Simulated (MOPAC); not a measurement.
Input file for MOPAC: PM3 on CH3F (SMILES CF), a point of a bond scan (R = 1.876 Å).

```
PM3 1SCF PRECISE CHARGE=0 THREADS=1
CH3F

C     -0.62647795 1     0.09105665 1     0.06073865 1
F      1.22103796 1    -0.17747412 1    -0.11838277 1
H     -0.90565264 1    -0.06687285 1     1.10338236 1
H     -0.86462950 1     1.11200549 1    -0.24081309 1
H     -1.14932132 1    -0.62077725 1    -0.57950621 1
```

Output:

```
*******************************************************************************
 **                                                                           **
 **                              MOPAC v23.2.5                                **
 **                                                                           **
 *******************************************************************************
 ** MOPAC's Digital Object Identifier: https://doi.org/10.5281/zenodo.6511958 **
 **                                                                           **
 ** Please cite the open-source release paper for use of this MOPAC version:  **
 ** J. E. Moussa and J. J. P. Stewart (2026)                                  **
 ** MOPAC: An open-source semiempirical molecular orbital program             **
 ** J. Open Source Softw., 11(119), 8025, https://doi.org/10.21105/joss.08025 **
 *******************************************************************************

                              PM3 CALCULATION RESULTS

 *******************************************************************************
 *  PM3        - The PM3 Hamiltonian to be used
 *
 *
 *
 *                 CHARGE ON SYSTEM = 0
 *
 *
 *
 *  PRECISE    - TIGHTER CRITERIA TO BE USED
 *  1SCF       - DO 1 SCF AND THEN STOP
 *  THREADS=1  - MULTI-THREADING NOT USED
 *  T=         - A TIME OF 172800.0 SECONDS REQUESTED
 *  DUMP=N     - RESTART FILE WRITTEN EVERY 7200.0 SECONDS REQUESTED
 *******************************************************************************
PM3 1SCF PRECISE CHARGE=0 THREADS=1
 CH3F

   ATOM   CHEMICAL          X               Y               Z
  NUMBER   SYMBOL      (ANGSTROMS)     (ANGSTROMS)     (ANGSTROMS)

     1       C         -0.62647795  *   0.09105665  *   0.06073865  *
     2       F          1.22103796  *  -0.17747412  *  -0.11838277  *
     3       H         -0.90565264  *  -0.06687285  *   1.10338236  *
     4       H         -0.86462950  *   1.11200549  *  -0.24081309  *
     5       H         -1.14932132  *  -0.62077725  *  -0.57950621  *



          CARTESIAN COORDINATES

    NO.       ATOM           X           Y           Z

     1         C         -0.6265      0.0911      0.0607
     2         F          1.2210     -0.1775     -0.1184
     3         H         -0.9057     -0.0669      1.1034
     4         H         -0.8646      1.1120     -0.2408
     5         H         -1.1493     -0.6208     -0.5795

  H: (PM3): J. J. P. STEWART, J. COMP. CHEM. 10, 209 (1989).
  C: (PM3): J. J. P. STEWART, J. COMP. CHEM. 10, 209 (1989).
  F: (PM3): J. J. P. STEWART, J. COMP. CHEM. 10, 209 (1989).

           Empirical Formula: C H3 F  =     5 atoms



      MOLECULAR POINT GROUP   :   C3v


      RHF CALCULATION, NO. OF DOUBLY OCCUPIED LEVELS = 7


 -------------------------------------------------------------------------------
 PM3 1SCF PRECISE CHARGE=0 THREADS=1
 CH3F



     1SCF WAS SPECIFIED, SO BFGS WAS NOT USED
     SCF FIELD WAS ACHIEVED


                              PM3 CALCULATION
                                                       MOPAC v23.2.5 Linux




          FINAL HEAT OF FORMATION =         13.61029 KCAL/MOL =      56.94543 KJ/MOL


          COSMO AREA              =         69.27 SQUARE ANGSTROMS
          COSMO VOLUME            =         49.75 CUBIC ANGSTROMS

          IONIZATION POTENTIAL    =         13.647078 EV
          HOMO LUMO ENERGIES (EV) =        -13.647 -0.597
          NO. OF FILLED LEVELS    =          7
          MOLECULAR WEIGHT        =         34.0331         POINT GROUP:  C3v

          MOLECULAR DIMENSIONS (Angstroms)

            Atom       Atom       Distance
            H     5    F     2     2.45515
            H     4    H     3     1.78838
            H     3    H     5     1.40516


          SCF CALCULATIONS        =          1





   ATOM   CHEMICAL          X               Y               Z
  NUMBER   SYMBOL      (ANGSTROMS)     (ANGSTROMS)     (ANGSTROMS)

     1       C         -0.62647795  *   0.09105665  *   0.06073865  *
     2       F          1.22103796  *  -0.17747412  *  -0.11838277  *
     3       H         -0.90565264  *  -0.06687285  *   1.10338236  *
     4       H         -0.86462950  *   1.11200549  *  -0.24081309  *
     5       H         -1.14932132  *  -0.62077725  *  -0.57950621  *

                             CARTESIAN COORDINATES

   1    C       -0.626477950     0.091056650     0.060738650
   2    F        1.221037960    -0.177474120    -0.118382770
   3    H       -0.905652640    -0.066872850     1.103382360
   4    H       -0.864629500     1.112005490    -0.240813090
   5    H       -1.149321320    -0.620777250    -0.579506210


           Empirical Formula: C H3 F  =     5 atoms



      MOLECULAR POINT GROUP   :   C3v


                  EIGENVALUES
 -29.26033 -18.31750 -15.23669 -15.23669 -13.70039 -13.70039 -13.64708  -0.59731
   2.95066   3.46282   3.46282


              NET ATOMIC CHARGES AND DIPOLE CONTRIBUTIONS

  ATOM NO.   TYPE          CHARGE      No. of ELECS.   s-Pop       p-Pop
    1          C           0.203005        3.7970     1.17089     2.62610
    2          F          -0.322057        7.3221     1.95829     5.36377
    3          H           0.039684        0.9603     0.96032
    4          H           0.039684        0.9603     0.96032
    5          H           0.039684        0.9603     0.96032
 DIPOLE           X         Y         Z       TOTAL
 POINT-CHG.    -3.056     0.444     0.296     3.102
 HYBRID        -0.056     0.008     0.005     0.057
 SUM           -3.112     0.452     0.302     3.159


          ATOMIC ORBITAL ELECTRON POPULATIONS

     Atom    s        px        py        pz
    1  C   1.17089   0.65920   0.98152   0.98538
    2  F   1.95829   1.38362   1.98646   1.99368
    3  H   0.96032
    4  H   0.96032
    5  H   0.96032

 **********************
 *                    *
 * JOB ENDED NORMALLY *
 *                    *
 **********************




 == MOPAC DONE ==
```

The run finished.

Cost: very roughly 0.05 core-seconds.
